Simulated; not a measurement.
## Property card for Mg

Mg:
```
CELL_PARAMETERS angstrom
      3.18913     0.00000     0.00000
     -1.59456     2.76187     0.00000
      0.00000     0.00000     5.10787
ATOMIC_POSITIONS crystal
  Mg 0.33333 0.66667 0.25000
  Mg 0.66667 0.33333 0.75000
```

Space group P6_3/mmc (No. 194), hcp (Mg type); conventional cell a = 3.1891 Å, b = 3.1891 Å, c = 5.1079 Å, α = 90.00°, β = 90.00°, γ = 120.00°.

Method: the unnamed program at the PBEsol level (PAW). The cell and atoms are relaxed at this level. Other levels are named where they apply.

**Cell and energy**

| Property | Result |
|---|---|
| Volume per atom | 22.49 Å³ |
| Density | 1.79 g/cm³ |

**Electronic structure**

| Item | Value |
|---|---|
| Electronic character | metallic (no gap) |
| Density of states at the Fermi level | 0.40 states/eV per atom (mean over ±0.08 eV) |

**Mechanics**

| Quantity | Result |
|---|---|
| Bulk modulus (Birch–Murnaghan fit) | 37.2 GPa |
| Pressure derivative B′ | 4.0 |
| Elastic constants (relaxed ions, GPa) | C11 = 63.4, C12 = 26.2, C13 = 21.6, C33 = 72.1, C44 = 19.4 |
| Mechanical stability | stable (all eigenvalues of C positive) |
| Hill bulk and shear moduli | 37.5 and 20.0 GPa |
| Young's modulus | 50.9 GPa |
| Poisson's ratio | 0.27 |
| Debye temperature from the elastic constants | 392 K |

**Phonons**

| Item | Value |
|---|---|
| Highest zone-centre frequency | 257 cm⁻¹ |
| Zone-centre stability | no imaginary mode at Γ |
| Dynamical stability on the path | stable (no imaginary branch) |
| Zero-point energy | 32.0 meV/atom |
| Vibrational entropy at 300 K | 31.6 J/(K·mol of atoms) |

Measured values beside these (the calculation is for a static lattice, so differences also hold thermal and zero-point effects unless the basis says static lattice):

| quantity | measured | PBEsol | basis and source |
|---|---|---|---|
| V (Å³/atom) | 22.65 | 22.49 | static lattice; 0 K; as given in K. Lejaeghere, V. Van Speybroeck, G. Van Oost et al., Critical reviews in solid state and materials sciences (2013), arXiv:1204.2733 |
| B₀ (GPa) | 38.6 | 37.2 | static lattice; 0 K; as given in K. Lejaeghere, V. Van Speybroeck, G. Van Oost et al., Critical reviews in solid state and materials sciences (2013), arXiv:1204.2733 |
| C11 (GPa) | 63.5 | 63.4 | 0 K or low temperature; 0 K; extrapolated to 0 K; zero-point effects included; as given in arXiv:2305.03577 |
| C12 (GPa) | 25.9 | 26.2 | 0 K or low temperature; 0 K; extrapolated to 0 K; zero-point effects included; as given in arXiv:2305.03577 |
| C13 (GPa) | 21.7 | 21.6 | 0 K or low temperature; 0 K; extrapolated to 0 K; zero-point effects included; as given in arXiv:2305.03577 |
| C33 (GPa) | 66.5 | 72.1 | 0 K or low temperature; 0 K; extrapolated to 0 K; zero-point effects included; as given in arXiv:2305.03577 |
| C44 (GPa) | 18.4 | 19.4 | 0 K or low temperature; 0 K; extrapolated to 0 K; zero-point effects included; as given in arXiv:2305.03577 |

The PBEsol relaxation kept the symmetry of its start. As this level gives no gap, shear constants depend on the k-mesh and smearing (Fermi–Dirac, 0.1 eV here). As this level gives no gap, phonon frequencies hold no LO–TO term and depend on the k-mesh and smearing (Fermi–Dirac, 0.1 eV here). Axis ratios of metals converge slowly with the k-mesh, so a and c are less sure than the volume. On the denser mesh and wider smearing of the elastic run this cell carries a stress of 0.5 GPa.

Potentials: the earlier of the program's two PAW sets. The files were generated under PBE; for other functionals the program regenerates the frozen cores, and for LDA and PBEsol the local potential too.
